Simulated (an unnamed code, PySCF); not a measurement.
Species: formamide, CH₃NO (charge 0, singlet). SMILES: NC=O
Geometry: optimised at B3LYP-D3(BJ)/def2-TZVP (unnamed code).

B3LYP/STO-3G beside other levels, property by property. Terms: no spin-orbit coupling; 6-31G* and kin with 6d, 5d where marked; open shells spin-unrestricted; non-relativistic; dispersion terms only where a functional's name holds one; frozen cores in correlated levels; atomisation electronic, to ground-state atoms. Basis-set limits of correlation are two-point, X^-3; Hartree-Fock from the larger set. The bracket is a focal-point correction in the basis named. Ab initio and DFT rows: single points at B3LYP-D3(BJ) geometries (unnamed code), with unscaled harmonic terms from B3LYP/6-31G* at its own minima, enthalpies of formation by atomisation with measured atoms. Sets without +, aug- or the D of def2-TZVPD hold no diffuse functions, which anions need.

Measured values: CRC Handbook, as tabulated in the package chemicals; CRC Handbook, as tabulated in the package chemicals; G2/97 table in ASE (Curtiss et al.); G2/97 table in ASE (Curtiss et al.), the entry of H2N doubted and unchecked; NIST CCCBDB, as tabulated in the package chemicals; they hold spin-orbit and core effects, anharmonicity and other conformers. Coupled cluster (unnamed code) is a level with limits of its own, used here on species with T1 under 0.025 (0.045 for open shells) and stable references: (a) RI-MP2/CBS(aug-cc-pVTZ,aug-cc-pVQZ)+[CCSD(T)-MP2]/aug-cc-pVTZ; (b) RI-MP2/CBS(cc-pVTZ,cc-pVQZ)+[CCSD(T)-MP2]/cc-pVTZ.

```json
[
 {"property": "enthalpy of formation at 298 K (kcal/mol)", "B3LYP/STO-3G (unnamed code)": "-49.2", "PBE/6-31G* (unnamed code)": "-63.5", "BP86/def2-SVP (PySCF)": "-76.3", "B3LYP/6-31G* (unnamed code)": "-40.0", "to compare with": "-46.3 measured"},
 {"property": "H-N bond dissociation enthalpy at 298 K, to [NH]C=O + H atom (kcal/mol)", "B3LYP/STO-3G (unnamed code)": "120.8", "PBE/6-31G* (unnamed code)": "110.0", "BP86/def2-SVP (PySCF)": "114.0", "B3LYP/6-31G* (unnamed code)": "110.3", "to compare with": "115.7 coupled cluster (a)"},
 {"property": "deprotonation enthalpy (H-N bond) at 298 K, to [NH-]C=O + H+ (kcal/mol)", "B3LYP/STO-3G (unnamed code)": "461.5", "PBE/6-31G* (unnamed code)": "376.2", "BP86/def2-SVP (PySCF)": "376.3", "B3LYP/6-31G* (unnamed code)": "378.1", "to compare with": "363.2 coupled cluster (a)"},
 {"property": "size of the dipole moment (D)", "B3LYP/STO-3G (unnamed code)": "2.82", "PBE/6-31G* (unnamed code)": "3.69", "BP86/def2-SVP (PySCF)": "3.75", "B3LYP/6-31G* (unnamed code)": "3.81", "to compare with": "3.73 measured"},
 {"property": "C-N bond dissociation enthalpy at 298 K, to [NH2] (NH2) + [CH]=O (CHO) (kcal/mol)", "B3LYP/STO-3G (unnamed code)": "94.2", "PBE/6-31G* (unnamed code)": "104.3", "BP86/def2-SVP (PySCF)": "104.4", "B3LYP/6-31G* (unnamed code)": "97.7", "to compare with": "101.4 measured"},
 {"property": "C-H bond dissociation enthalpy at 298 K, to N[C]=O + H atom (kcal/mol)", "B3LYP/STO-3G (unnamed code)": "105.6", "PBE/6-31G* (unnamed code)": "90.0", "BP86/def2-SVP (PySCF)": "90.6", "B3LYP/6-31G* (unnamed code)": "91.9", "to compare with": "94.6 coupled cluster (b)"},
 {"property": "atomisation energy (kcal/mol)", "B3LYP/STO-3G (unnamed code)": "571.7", "PBE/6-31G* (unnamed code)": "586.0", "BP86/def2-SVP (PySCF)": "598.8", "B3LYP/6-31G* (unnamed code)": "562.5", "to compare with": "567.2 coupled cluster (a)"}
]
```

As the rows show:
- enthalpy of formation at 298 K: B3LYP/STO-3G lies 2.9 kcal/mol below the measured value.
- H-N bond dissociation enthalpy at 298 K, to [NH]C=O + H atom: B3LYP/STO-3G lies 5.1 kcal/mol above coupled cluster.
- deprotonation enthalpy (H-N bond) at 298 K, to [NH-]C=O + H+: B3LYP/STO-3G lies 98.3 kcal/mol above coupled cluster.
- size of the dipole moment: B3LYP/STO-3G lies 0.91 D below the measured value.
- C-N bond dissociation enthalpy at 298 K, to [NH2] (NH2) + [CH]=O (CHO): B3LYP/STO-3G lies 7.2 kcal/mol below the measured value.
- C-H bond dissociation enthalpy at 298 K, to N[C]=O + H atom: B3LYP/STO-3G lies 11.0 kcal/mol above coupled cluster.
- atomisation energy: B3LYP/STO-3G lies 4.5 kcal/mol above coupled cluster.

The properties are those with a value to compare with, at most eight drawn at random. No case is left out for the size of its miss. Left out are saddle points of the reference geometry, anions that the best level run finds unbound, excited spin states, species near biochemistry, cases with under five habitual levels, runs that failed or whose electronic state is in doubt, and table entries that another table contradicts.
